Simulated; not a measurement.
**BSiO (doublet): wB97M-V, B2PLYP, RPA-PBE over vertical spin and charge gaps and displaced geometries, cc-pVDZ**

Aim: run BSiO (doublet) with these functionals over vertical spin and charge gaps and displaced geometries, and hold them against the top wave-function level at the same points.

Method: cc-pVDZ, all electrons in the functionals, frozen cores in the correlation of double hybrids and RPA; program: unnamed code, Gaussian basis.

To be run: wB97M-V, B2PLYP, RPA-PBE, at charge 0, doublet; charge 0, quartet; charge 1, singlet; charge 1, triplet; displaced geometry v1; displaced geometry v2.

29 further runs of the same task are left out: 6 for a known fault of the program, 8 that didn't finish, 15 set aside as unsound or not needed.

## 1. The system

The geometry is a PBE0/def2-TZVP stationary point (not a proven minimum).

3 atoms, charge 0, spin multiplicity 2.

Atoms are counted from 1 here; the program's logs count them from 0.

Bond lengths: B1–O2 1.292 Å, O2–Si3 1.680 Å. Angles: B1–O2–Si3 180.0°.

No dispersion term is added; wB97M-V holds VV10 nonlocal correlation.

The geometry shown and the zero of energy belong to the point charge 0, doublet. The yardstick, UCCSDT(Q), and other wave-function levels (R restricted, U unrestricted, valence and pair active spaces) come from earlier runs.

## 2. wB97M-V, charge 0, doublet

in.yaml

```yaml
crystal:
  periodic: [false, false, false]
  atoms:
    - {symbol: B, position_ang: [0.000000, 0.000000, -1.421400]}
    - {symbol: O, position_ang: [0.000000, 0.000000, -0.129200]}
    - {symbol: Si, position_ang: [0.000000, 0.000000, 1.550600]}
basis:
  gaussian: {orbitals: cc-pVDZ}
magnetization: {spin_polarized: true, initial_magnetization: 1}
hamiltonian: {xc: {name: wB97M-V}}
output: {forces: true, orbitals: {seedname: orbitals}}
```

Started as:

```
$ dft run in.yaml --threads 1 --pin off --events-out ev --progress --plain --max-ram 2393MiB
```

The log of the run, shortened:

```text
Functional definition: wB97M-V
  name "wB97M-V"
  cite "Mardirossian & Head-Gordon, J. Chem. Phys. 144, 214110 (2016) doi:10.1063/1.4952647"
  cite "Becke, J. Chem. Phys. 107, 8554 (1997) doi:10.1063/1.475007"
  cite "Vydrov & Van Voorhis, J. Chem. Phys. 133, 244103 (2010) doi:10.1063/1.3521275"
  # Of w^i u^j: cxij and so on, Table III.
[...]
  gx(w, u) = 1 - cx + cx01*u + cx10*w
  gss(w, u) = css00 + css04*u^4 + css10*w + css20*w^2 + css43*w^4*u^3
  gos(w, u) = cos00 + cos10*w + (cos20 + cos21*u)*w^2 + (cos60 + cos61*u)*w^6
[...]
      + integral(e_c_pw_mod_opposite_spin*gos(b97_w_opposite, b97_u_opposite)) + vv10(b, c)
445 factors; integrals over basis functions are off by at most 7.5e-4 eV
134 factors; integrals over basis functions are off by at most 1.3e-5 eV
[...]
mean field -10597.66538110 eV, -389.4570193999 hartree, gradient 7.6e-5 eV, S^2 0.751268; 0 other end points of the search recorded, 0 dependent functions left out
[...]
reference -10597.66541305 eV, -389.4570205738 hartree; 14, 13 occupied and 32, 33 virtual orbitals, 445 factors
Total energy: -10597.66541305 eV, -389.4570205738 hartree
Atom 0 at     0.000000     0.000000    -1.421400 Å, force     0.000000     0.000000    -0.766792 eV/Å
Atom 1 at     0.000000     0.000000    -0.129200 Å, force     0.000000    -0.000000    -0.583456 eV/Å
Atom 2 at     0.000000     0.000000     1.550600 Å, force     0.000000     0.000000     1.350248 eV/Å
Dipole moment:    -0.000000    -0.000000     0.688821 e Å
```

Run time: 5 s. Hardware: 1 thread of Arm Neoverse V2, shared host.

From the report: ⟨S²⟩ of the determinant 0.751 (pure doublet: 0.75).

## 3. wB97M-V, charge 0, quartet

Changes to in.yaml since step 2:

```diff
@@ -8,4 +8,4 @@
   gaussian: {orbitals: cc-pVDZ}
-magnetization: {spin_polarized: true, initial_magnetization: 1}
+magnetization: {spin_polarized: true, initial_magnetization: 3}
 hamiltonian: {xc: {name: wB97M-V}}
-output: {forces: true, orbitals: {seedname: orbitals}}
+output: {orbitals: {seedname: orbitals}}
```

The command is unchanged.

The log of the run, shortened:

```text
Functional definition: wB97M-V
  name "wB97M-V"
  cite "Mardirossian & Head-Gordon, J. Chem. Phys. 144, 214110 (2016) doi:10.1063/1.4952647"
  cite "Becke, J. Chem. Phys. 107, 8554 (1997) doi:10.1063/1.475007"
  cite "Vydrov & Van Voorhis, J. Chem. Phys. 133, 244103 (2010) doi:10.1063/1.3521275"
  # Of w^i u^j: cxij and so on, Table III.
[...]
  gx(w, u) = 1 - cx + cx01*u + cx10*w
  gss(w, u) = css00 + css04*u^4 + css10*w + css20*w^2 + css43*w^4*u^3
  gos(w, u) = cos00 + cos10*w + (cos20 + cos21*u)*w^2 + (cos60 + cos61*u)*w^6
[...]
      + integral(e_c_pw_mod_opposite_spin*gos(b97_w_opposite, b97_u_opposite)) + vv10(b, c)
445 factors; integrals over basis functions are off by at most 7.5e-4 eV
134 factors; integrals over basis functions are off by at most 1.3e-5 eV
[...]
mean field -10594.96923778 eV, -389.3579379602 hartree, gradient 1.7e-5 eV, S^2 3.777172; 1 other end points of the search recorded, 0 dependent functions left out
reference -10594.96926792 eV, -389.3579390679 hartree; 15, 12 occupied and 31, 34 virtual orbitals, 445 factors
Total energy: -10594.96926792 eV, -389.3579390679 hartree
```

Wall time 7 s (1 thread of Arm Neoverse V2, shared host).

From the report: ⟨S²⟩ of the determinant 3.777 (pure quartet: 3.75).

From charge 0, doublet: +2.696 eV.

## 4. wB97M-V, charge 1, singlet

Changes to in.yaml since step 3:

```diff
@@ -8,3 +8,4 @@
   gaussian: {orbitals: cc-pVDZ}
-magnetization: {spin_polarized: true, initial_magnetization: 3}
+total_charge: 1
+magnetization: {spin_polarized: true, initial_magnetization: 0}
 hamiltonian: {xc: {name: wB97M-V}}
```

Launched as before.

The log of the run, shortened:

```text
Functional definition: wB97M-V
  name "wB97M-V"
  cite "Mardirossian & Head-Gordon, J. Chem. Phys. 144, 214110 (2016) doi:10.1063/1.4952647"
  cite "Becke, J. Chem. Phys. 107, 8554 (1997) doi:10.1063/1.475007"
  cite "Vydrov & Van Voorhis, J. Chem. Phys. 133, 244103 (2010) doi:10.1063/1.3521275"
  # Of w^i u^j: cxij and so on, Table III.
[...]
  gx(w, u) = 1 - cx + cx01*u + cx10*w
  gss(w, u) = css00 + css04*u^4 + css10*w + css20*w^2 + css43*w^4*u^3
  gos(w, u) = cos00 + cos10*w + (cos20 + cos21*u)*w^2 + (cos60 + cos61*u)*w^6
[...]
      + integral(e_c_pw_mod_opposite_spin*gos(b97_w_opposite, b97_u_opposite)) + vv10(b, c)
445 factors; integrals over basis functions are off by at most 7.5e-4 eV
134 factors; integrals over basis functions are off by at most 1.3e-5 eV
[...]
mean field -10590.10887302 eV, -389.1793228498 hartree, gradient 1.4e-5 eV, S^2 0.000000; 1 other end points of the search recorded, 0 dependent functions left out
reference -10590.10890849 eV, -389.1793241533 hartree; 13, 13 occupied and 33, 33 virtual orbitals, 445 factors
Total energy: -10590.10890849 eV, -389.1793241533 hartree
```

It took 4.4 s on 1 thread of Arm Neoverse V2, shared host.

From the report: ⟨S²⟩ of the determinant 0.000 (pure singlet: 0.00).

From charge 0, doublet: +7.557 eV.

## 5. wB97M-V, charge 1, triplet

Changes to in.yaml since step 4:

```diff
@@ -9,4 +9,4 @@
 total_charge: 1
-magnetization: {spin_polarized: true, initial_magnetization: 0}
+magnetization: {spin_polarized: true, initial_magnetization: 2}
 hamiltonian: {xc: {name: wB97M-V}}
-output: {orbitals: {seedname: orbitals}}
+output: {forces: true, orbitals: {seedname: orbitals}}
```

The command is unchanged.

The log of the run, shortened:

```text
Functional definition: wB97M-V
  name "wB97M-V"
  cite "Mardirossian & Head-Gordon, J. Chem. Phys. 144, 214110 (2016) doi:10.1063/1.4952647"
  cite "Becke, J. Chem. Phys. 107, 8554 (1997) doi:10.1063/1.475007"
  cite "Vydrov & Van Voorhis, J. Chem. Phys. 133, 244103 (2010) doi:10.1063/1.3521275"
  # Of w^i u^j: cxij and so on, Table III.
[...]
  gx(w, u) = 1 - cx + cx01*u + cx10*w
  gss(w, u) = css00 + css04*u^4 + css10*w + css20*w^2 + css43*w^4*u^3
  gos(w, u) = cos00 + cos10*w + (cos20 + cos21*u)*w^2 + (cos60 + cos61*u)*w^6
[...]
      + integral(e_c_pw_mod_opposite_spin*gos(b97_w_opposite, b97_u_opposite)) + vv10(b, c)
445 factors; integrals over basis functions are off by at most 7.5e-4 eV
134 factors; integrals over basis functions are off by at most 1.3e-5 eV
[...]
mean field -10588.55425081 eV, -389.1221915373 hartree, gradient 8.3e-5 eV, S^2 2.012587; 0 other end points of the search recorded, 0 dependent functions left out
[...]
reference -10588.55428504 eV, -389.1221927953 hartree; 14, 12 occupied and 32, 34 virtual orbitals, 445 factors
Total energy: -10588.55428504 eV, -389.1221927953 hartree
Atom 0 at     0.000000     0.000000    -1.421400 Å, force     0.000000     0.000000     1.996386 eV/Å
Atom 1 at     0.000000     0.000000    -0.129200 Å, force     0.000000    -0.000000    -4.377250 eV/Å
Atom 2 at     0.000000     0.000000     1.550600 Å, force     0.000000     0.000000     2.380865 eV/Å
Dipole moment:    -0.000000    -0.000000    -0.506958 e Å
```

Run time: 6 s. Hardware: 1 thread of Arm Neoverse V2, shared host.

From the report: ⟨S²⟩ of the determinant 2.013 (pure triplet: 2.00).

From charge 0, doublet: +9.111 eV.

## 6. wB97M-V, displaced geometry v1

in.yaml

```yaml
crystal:
  periodic: [false, false, false]
  atoms:
    - {symbol: B, position_ang: [-0.015433, -0.009008, -1.399760]}
    - {symbol: O, position_ang: [-0.016266, -0.025151, -0.118713]}
    - {symbol: Si, position_ang: [0.031698, 0.034159, 1.518473]}
basis:
  gaussian: {orbitals: cc-pVDZ}
magnetization: {spin_polarized: true, initial_magnetization: 1}
hamiltonian: {xc: {name: wB97M-V}}
output: {forces: true, orbitals: {seedname: orbitals}}
```

The command is unchanged.

The log of the run, shortened:

```text
Functional definition: wB97M-V
  name "wB97M-V"
  cite "Mardirossian & Head-Gordon, J. Chem. Phys. 144, 214110 (2016) doi:10.1063/1.4952647"
  cite "Becke, J. Chem. Phys. 107, 8554 (1997) doi:10.1063/1.475007"
  cite "Vydrov & Van Voorhis, J. Chem. Phys. 133, 244103 (2010) doi:10.1063/1.3521275"
  # Of w^i u^j: cxij and so on, Table III.
[...]
  gx(w, u) = 1 - cx + cx01*u + cx10*w
  gss(w, u) = css00 + css04*u^4 + css10*w + css20*w^2 + css43*w^4*u^3
  gos(w, u) = cos00 + cos10*w + (cos20 + cos21*u)*w^2 + (cos60 + cos61*u)*w^6
[...]
      + integral(e_c_pw_mod_opposite_spin*gos(b97_w_opposite, b97_u_opposite)) + vv10(b, c)
445 factors; integrals over basis functions are off by at most 7.5e-4 eV
134 factors; integrals over basis functions are off by at most 1.3e-5 eV
[...]
mean field -10597.57086287 eV, -389.4535459189 hartree, gradient 2.6e-10 eV, S^2 0.751276; 1 other end points of the search recorded, 0 dependent functions left out
[...]
reference -10597.57089463 eV, -389.4535470860 hartree; 14, 13 occupied and 32, 33 virtual orbitals, 445 factors
Total energy: -10597.57089463 eV, -389.4535470860 hartree
Atom 0 at    -0.015433    -0.009008    -1.399760 Å, force    -0.008199     0.003997    -1.504636 eV/Å
Atom 1 at    -0.016266    -0.025151    -0.118713 Å, force    -0.063145    -0.089389    -1.175698 eV/Å
Atom 2 at     0.031698     0.034159     1.518473 Å, force     0.071344     0.085392     2.680333 eV/Å
Dipole moment:     0.007176     0.004287     0.642300 e Å
```

Wall time 34 s (1 thread of Arm Neoverse V2, shared host).

From the report: ⟨S²⟩ of the determinant 0.751 (pure doublet: 0.75).

From charge 0, doublet: +0.095 eV.

## 7. wB97M-V, displaced geometry v2

in.yaml

```yaml
crystal:
  periodic: [false, false, false]
  atoms:
    - {symbol: B, position_ang: [0.084376, 0.005225, -1.426402]}
    - {symbol: O, position_ang: [-0.080498, 0.013599, -0.122609]}
    - {symbol: Si, position_ang: [-0.003878, -0.018825, 1.549011]}
basis:
  gaussian: {orbitals: cc-pVDZ}
magnetization: {spin_polarized: true, initial_magnetization: 1}
hamiltonian: {xc: {name: wB97M-V}}
output: {forces: true, orbitals: {seedname: orbitals}}
```

The command is unchanged.

The log of the run, shortened:

```text
Functional definition: wB97M-V
  name "wB97M-V"
  cite "Mardirossian & Head-Gordon, J. Chem. Phys. 144, 214110 (2016) doi:10.1063/1.4952647"
  cite "Becke, J. Chem. Phys. 107, 8554 (1997) doi:10.1063/1.475007"
  cite "Vydrov & Van Voorhis, J. Chem. Phys. 133, 244103 (2010) doi:10.1063/1.3521275"
  # Of w^i u^j: cxij and so on, Table III.
[...]
  gx(w, u) = 1 - cx + cx01*u + cx10*w
  gss(w, u) = css00 + css04*u^4 + css10*w + css20*w^2 + css43*w^4*u^3
  gos(w, u) = cos00 + cos10*w + (cos20 + cos21*u)*w^2 + (cos60 + cos61*u)*w^6
[...]
      + integral(e_c_pw_mod_opposite_spin*gos(b97_w_opposite, b97_u_opposite)) + vv10(b, c)
445 factors; integrals over basis functions are off by at most 7.2e-4 eV
134 factors; integrals over basis functions are off by at most 1.4e-5 eV
[...]
mean field -10597.65723406 eV, -389.4567200016 hartree, gradient 2.7e-10 eV, S^2 0.751272; 1 other end points of the search recorded, 0 dependent functions left out
[...]
reference -10597.65726614 eV, -389.4567211804 hartree; 14, 13 occupied and 32, 33 virtual orbitals, 445 factors
Total energy: -10597.65726614 eV, -389.4567211804 hartree
Atom 0 at     0.084376     0.005225    -1.426402 Å, force    -0.074332     0.007929     0.256283 eV/Å
Atom 1 at    -0.080498     0.013599    -0.122609 Å, force     0.039251     0.015854    -1.735019 eV/Å
Atom 2 at    -0.003878    -0.018825     1.549011 Å, force     0.035081    -0.023783     1.478736 eV/Å
Dipole moment:    -0.031656    -0.003322     0.643823 e Å
```

Run time: 30 s. Hardware: 1 thread of Arm Neoverse V2, shared host.

From the report: ⟨S²⟩ of the determinant 0.751 (pure doublet: 0.75).

From charge 0, doublet: +0.008 eV.

## 8. B2PLYP, charge 0, doublet

in.yaml

```yaml
crystal:
  periodic: [false, false, false]
  atoms:
    - {symbol: B, position_ang: [0.000000, 0.000000, -1.421400]}
    - {symbol: O, position_ang: [0.000000, 0.000000, -0.129200]}
    - {symbol: Si, position_ang: [0.000000, 0.000000, 1.550600]}
basis:
  gaussian: {orbitals: cc-pVDZ}
magnetization: {spin_polarized: true, initial_magnetization: 1}
hamiltonian: {xc: {name: B2PLYP}}
correlation: {electrons: outside_noble_gas}
```

Same command.

The log of the run, shortened:

```text
Functional definition: B2PLYP
  name "B2PLYP"
  cite "Grimme, J. Chem. Phys. 124, 034108 (2006) doi:10.1063/1.2148954"
  cite "Becke, Phys. Rev. A 38, 3098 (1988) doi:10.1103/PhysRevA.38.3098"
  cite "Lee, Yang & Parr, Phys. Rev. B 37, 785 (1988) doi:10.1103/PhysRevB.37.785"
[...]
445 factors; integrals over basis functions are off by at most 7.5e-4 eV
[...]
mean field -10590.19718488 eV, -389.1825682509 hartree, gradient 5.2e-6 eV, S^2 0.758429; 4 other end points of the search recorded, 0 dependent functions left out
7 core orbitals not correlated: weight in the atoms' cores, before any rotation towards them, 1.000 or more for the frozen orbitals, at most 0.000 for the correlated occupied ones
reference -10590.19730613 eV, -389.1825727067 hartree; 7, 6 occupied and 32, 33 virtual orbitals, 445 factors
second order -10.10232475 eV of doubles, -0.00000000 eV of singles
Total energy: -10592.92493381 eV, -389.2828111752 hartree
```

Wall time 2.5 s (1 thread of Arm Neoverse V2, shared host).

From the report: ⟨S²⟩ of the determinant 0.758 (pure doublet: 0.75).

## 9. B2PLYP, charge 0, quartet

Changes to in.yaml since step 8:

```diff
@@ -8,3 +8,3 @@
   gaussian: {orbitals: cc-pVDZ}
-magnetization: {spin_polarized: true, initial_magnetization: 1}
+magnetization: {spin_polarized: true, initial_magnetization: 3}
 hamiltonian: {xc: {name: B2PLYP}}
```

Launched as before.

The log of the run, shortened:

```text
Functional definition: B2PLYP
  name "B2PLYP"
  cite "Grimme, J. Chem. Phys. 124, 034108 (2006) doi:10.1063/1.2148954"
  cite "Becke, Phys. Rev. A 38, 3098 (1988) doi:10.1103/PhysRevA.38.3098"
  cite "Lee, Yang & Parr, Phys. Rev. B 37, 785 (1988) doi:10.1103/PhysRevB.37.785"
[...]
445 factors; integrals over basis functions are off by at most 7.5e-4 eV
[...]
mean field -10587.82564196 eV, -389.0954156560 hartree, gradient 1.5e-8 eV, S^2 3.798397; 6 other end points of the search recorded, 0 dependent functions left out
7 core orbitals not correlated: weight in the atoms' cores, before any rotation towards them, 1.000 or more for the frozen orbitals, at most 0.000 for the correlated occupied ones
reference -10587.82576127 eV, -389.0954200406 hartree; 8, 5 occupied and 31, 34 virtual orbitals, 445 factors
second order -10.52581357 eV of doubles, -0.00000000 eV of singles
Total energy: -10590.66773094 eV, -389.1998604995 hartree
```

Run time: 7 s. Hardware: 1 thread of Arm Neoverse V2, shared host.

From the report: ⟨S²⟩ of the determinant 3.798 (pure quartet: 3.75).

From charge 0, doublet: +2.257 eV.

## 10. B2PLYP, charge 1, singlet

Changes to in.yaml since step 9:

```diff
@@ -8,3 +8,4 @@
   gaussian: {orbitals: cc-pVDZ}
-magnetization: {spin_polarized: true, initial_magnetization: 3}
+total_charge: 1
+magnetization: {spin_polarized: true, initial_magnetization: 0}
 hamiltonian: {xc: {name: B2PLYP}}
```

Same command.

The log of the run, shortened:

```text
Functional definition: B2PLYP
  name "B2PLYP"
  cite "Grimme, J. Chem. Phys. 124, 034108 (2006) doi:10.1063/1.2148954"
  cite "Becke, Phys. Rev. A 38, 3098 (1988) doi:10.1103/PhysRevA.38.3098"
  cite "Lee, Yang & Parr, Phys. Rev. B 37, 785 (1988) doi:10.1103/PhysRevB.37.785"
[...]
445 factors; integrals over basis functions are off by at most 7.5e-4 eV
[...]
mean field -10582.52756216 eV, -388.9007148147 hartree, gradient 7.6e-7 eV, S^2 0.000000; 6 other end points of the search recorded, 0 dependent functions left out
7 core orbitals not correlated: weight in the atoms' cores, before any rotation towards them, 1.000 or more for the frozen orbitals, at most 0.000 for the correlated occupied ones
reference -10582.52768924 eV, -388.9007194848 hartree; 6, 6 occupied and 33, 33 virtual orbitals, 445 factors
second order -9.99311219 eV of doubles, -0.00000000 eV of singles
Total energy: -10585.22582953 eV, -388.9998743116 hartree
```

Run time: 3.9 s. Hardware: 1 thread of Arm Neoverse V2, shared host.

From the report: ⟨S²⟩ of the determinant 0.000 (pure singlet: 0.00).

From charge 0, doublet: +7.699 eV.

## 11. B2PLYP, charge 1, triplet

Changes to in.yaml since step 10:

```diff
@@ -9,3 +9,3 @@
 total_charge: 1
-magnetization: {spin_polarized: true, initial_magnetization: 0}
+magnetization: {spin_polarized: true, initial_magnetization: 2}
 hamiltonian: {xc: {name: B2PLYP}}
```

The command is unchanged.

The log of the run, shortened:

```text
Functional definition: B2PLYP
  name "B2PLYP"
  cite "Grimme, J. Chem. Phys. 124, 034108 (2006) doi:10.1063/1.2148954"
  cite "Becke, Phys. Rev. A 38, 3098 (1988) doi:10.1103/PhysRevA.38.3098"
  cite "Lee, Yang & Parr, Phys. Rev. B 37, 785 (1988) doi:10.1103/PhysRevB.37.785"
[...]
445 factors; integrals over basis functions are off by at most 7.5e-4 eV
[...]
mean field -10581.50703491 eV, -388.8632111299 hartree, gradient 8.0e-6 eV, S^2 2.023465; 0 other end points of the search recorded, 0 dependent functions left out
7 core orbitals not correlated: weight in the atoms' cores, before any rotation towards them, 1.000 or more for the frozen orbitals, at most 0.000 for the correlated occupied ones
reference -10581.50716481 eV, -388.8632159036 hartree; 7, 5 occupied and 32, 34 virtual orbitals, 445 factors
second order -9.49292691 eV of doubles, -0.00000000 eV of singles
Total energy: -10584.07025507 eV, -388.9574077335 hartree
```

Run time: 2 s. Hardware: 1 thread of Arm Neoverse V2, shared host.

From the report: ⟨S²⟩ of the determinant 2.023 (pure triplet: 2.00).

From charge 0, doublet: +8.855 eV.

## 12. B2PLYP, displaced geometry v1

in.yaml

```yaml
crystal:
  periodic: [false, false, false]
  atoms:
    - {symbol: B, position_ang: [-0.015433, -0.009008, -1.399760]}
    - {symbol: O, position_ang: [-0.016266, -0.025151, -0.118713]}
    - {symbol: Si, position_ang: [0.031698, 0.034159, 1.518473]}
basis:
  gaussian: {orbitals: cc-pVDZ}
magnetization: {spin_polarized: true, initial_magnetization: 1}
hamiltonian: {xc: {name: B2PLYP}}
correlation: {electrons: outside_noble_gas}
```

Launched as before.

The log of the run, shortened:

```text
Functional definition: B2PLYP
  name "B2PLYP"
  cite "Grimme, J. Chem. Phys. 124, 034108 (2006) doi:10.1063/1.2148954"
  cite "Becke, Phys. Rev. A 38, 3098 (1988) doi:10.1103/PhysRevA.38.3098"
  cite "Lee, Yang & Parr, Phys. Rev. B 37, 785 (1988) doi:10.1103/PhysRevB.37.785"
[...]
445 factors; integrals over basis functions are off by at most 7.5e-4 eV
[...]
mean field -10590.11736750 eV, -389.1796350161 hartree, gradient 1.5e-9 eV, S^2 0.758465; 6 other end points of the search recorded, 0 dependent functions left out
7 core orbitals not correlated: weight in the atoms' cores, before any rotation towards them, 1.000 or more for the frozen orbitals, at most 0.000 for the correlated occupied ones
reference -10590.11748818 eV, -389.1796394511 hartree; 7, 6 occupied and 32, 33 virtual orbitals, 445 factors
second order -10.02462565 eV of doubles, -0.00000000 eV of singles
Total energy: -10592.82413711 eV, -389.2791069645 hartree
```

Wall time 14 s (1 thread of Arm Neoverse V2, shared host).

From the report: ⟨S²⟩ of the determinant 0.758 (pure doublet: 0.75).

From charge 0, doublet: +0.101 eV.

## 13. B2PLYP, displaced geometry v2

in.yaml

```yaml
crystal:
  periodic: [false, false, false]
  atoms:
    - {symbol: B, position_ang: [0.084376, 0.005225, -1.426402]}
    - {symbol: O, position_ang: [-0.080498, 0.013599, -0.122609]}
    - {symbol: Si, position_ang: [-0.003878, -0.018825, 1.549011]}
basis:
  gaussian: {orbitals: cc-pVDZ}
magnetization: {spin_polarized: true, initial_magnetization: 1}
hamiltonian: {xc: {name: B2PLYP}}
correlation: {electrons: outside_noble_gas}
```

Launched as before.

The log of the run, shortened:

```text
Functional definition: B2PLYP
  name "B2PLYP"
  cite "Grimme, J. Chem. Phys. 124, 034108 (2006) doi:10.1063/1.2148954"
  cite "Becke, Phys. Rev. A 38, 3098 (1988) doi:10.1103/PhysRevA.38.3098"
  cite "Lee, Yang & Parr, Phys. Rev. B 37, 785 (1988) doi:10.1103/PhysRevB.37.785"
[...]
445 factors; integrals over basis functions are off by at most 7.2e-4 eV
[...]
mean field -10590.17902156 eV, -389.1819007612 hartree, gradient 2.4e-10 eV, S^2 0.758391; 7 other end points of the search recorded, 0 dependent functions left out
7 core orbitals not correlated: weight in the atoms' cores, before any rotation towards them, 1.000 or more for the frozen orbitals, at most 0.000 for the correlated occupied ones
reference -10590.17914203 eV, -389.1819051885 hartree; 7, 6 occupied and 32, 33 virtual orbitals, 445 factors
second order -10.14120897 eV of doubles, -0.00000000 eV of singles
Total energy: -10592.91726845 eV, -389.2825294785 hartree
```

Wall time 22 s (1 thread of Arm Neoverse V2, shared host).

From the report: ⟨S²⟩ of the determinant 0.758 (pure doublet: 0.75).

From charge 0, doublet: +0.008 eV.

(Continued in part 2 of 2.)
